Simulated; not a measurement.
# CH₂P (quartet): inputs that go wrong

2 inputs are run for CH₂P (quartet) as typed; the log has to tell whether the result can be used and what must change.

Method: the settings change from run to run; program: unnamed code, Gaussian basis.

## (1) The system

The geometry is a PBE0/def2-TZVP stationary point (not a proven minimum) of the parent state, kept for this charge and spin.

4 atoms, charge 0, spin multiplicity 4.

Atoms are counted from 1 here; the program's logs count them from 0.

Bond lengths: C1–P2 1.620 Å, C1–H3 1.081 Å, P2–H4 1.434 Å. Angles: P2–C1–H3 141.3°, C1–P2–H4 98.5°.

## (2) Attempt 1

in.yaml reads:

```yaml
crystal:
  periodic: [false, false, false]
  atoms:
    - {symbol: C, position_ang: [0.000000, -0.335240, 2.122825]}
    - {symbol: P, position_ang: [0.000000, 0.186472, -0.893624]}
    - {symbol: H, position_ang: [0.000000, 0.649955, 3.911280]}
    - {symbol: H, position_ang: [0.000000, -2.385444, -1.746204]}
basis:
  gaussian: {orbitals: 6-31G}
magnetization: {spin_polarized: false, initial_magnetization: 3}
correlation: {active_space: {window: {electrons: 3, orbitals: 4}, states: [{multiplicity: 4, weights: [1, 0.5, 1]}], root: 2}}
```

Launch:

```sh
$ dft run in.yaml --threads 1 --pin off --events-out ev --progress --plain --max-ram 2393MiB
```

Log:

```text
Functional definition: HF
  name "HF"
  cite "Fock, Z. Phys. 61, 126 (1930) doi:10.1007/BF01340294"
  parent pbe
  exchange = exact_x
  correlation = 0
549 factors; integrals over basis functions are off by at most 6.4e-8 eV
mean field evaluation 1: about -10310.8738 eV, gradient 2.4e1 eV
mean field evaluation 2: about -10310.8764 eV, gradient 2.4e1 eV
mean field evaluation 4: about -10317.0566 eV, gradient 1.1e1 eV
mean field evaluation 8: about -10319.2027 eV, gradient 5.9e-1 eV
mean field evaluation 16: about -10319.2184 eV, gradient 9.5e-2 eV
mean field evaluation 32: about -10319.3011 eV, gradient 1.5e-6 eV
mean field evaluation 64: about -10319.0924 eV, gradient 1.5e-2 eV
mean field evaluation 96: about -10319.0875 eV, gradient 5.2e-2 eV
mean field evaluation 128: about -10318.6746 eV, gradient 3.8e0 eV
mean field evaluation 160: about -10319.0924 eV, gradient 2.6e-2 eV
mean field evaluation 192: about -10318.8477 eV, gradient 3.1e0 eV
mean field evaluation 224: about -10318.8674 eV, gradient 3.8e0 eV
mean field -10319.30111113 eV, -379.2273211603 hartree, gradient 1.5e-6 eV, S^2 3.750000; 18 other end points of the search recorded, 0 dependent functions left out
reference -10319.30111113 eV, -379.2273211603 hartree; 13, 10 occupied and 13, 16 virtual orbitals, 549 factors
state -10318.77408164 eV, -379.2079531838 hartree
state -10317.85182428 eV, -379.1740608512 hartree
state -10317.72531521 eV, -379.1694117286 hartree
Total energy: -10317.72531521 eV, -379.1694117286 hartree
```

Run time: 2.3 s. Hardware: 1 thread of Arm Neoverse V1, shared host.

**Diagnosis.** The run converged, which proves nothing about the input. The coordinates are scaled by the bohr-ångström factor. The shortest distance is 2.04 Å, against 1.08 Å in the geometry of step 1. Its energy belongs to another geometry. Cure: restore the coordinates in ångström.

## (3) Attempt 2

in.yaml reads:

```yaml
crystal:
  periodic: [false, false, false]
  atoms:
    - {symbol: C, position_ang: [0.000000, -0.177404, 1.123366]}
    - {symbol: P, position_ang: [0.000000, 0.098678, -0.472892]}
    - {symbol: H, position_ang: [0.000000, 0.343946, 2.069789]}
    - {symbol: H, position_ang: [0.000000, -1.262340, -0.924064]}
basis:
  gaussian: {orbitals: cc-pVDZ}
magnetization: {spin_polarized: false, initial_magnetization: 3}
hamiltonian: {xc: pbe0}
correlation: {method: fic_mrcisd_q, electrons: all, active_space: {window: {electrons: 5, orbitals: 5}}}
```

The command is unchanged.

Log:

```text
Error: invalid value for `correlation.active_space`: it starts from restricted Hartree–Fock orbitals; set hamiltonian.xc: hf without magnetization.spin_polarized
```

It took 0.03 s on 1 thread of Arm Neoverse V1, shared host.

**Diagnosis.** The run was refused. An active space is asked on a functional's orbitals. Cure: start from Hartree-Fock.

## (4) Summary

| attempt | level | ended | cause | time |
| --- | --- | --- | --- | --- |
| 1 | CASSCF(3,4)/6-31G | converged | the coordinates are scaled by the bohr-ångström factor | 2.3 s |
| 2 | MRCISD+Q(5,5)/cc-pVDZ | refused | an active space is asked on a functional's orbitals | 0.03 s |

1 converged, 1 refused. The input that converges on a wrong geometry or spin is the dangerous one: no error points at it, so geometry and ⟨S²⟩ have to be checked.
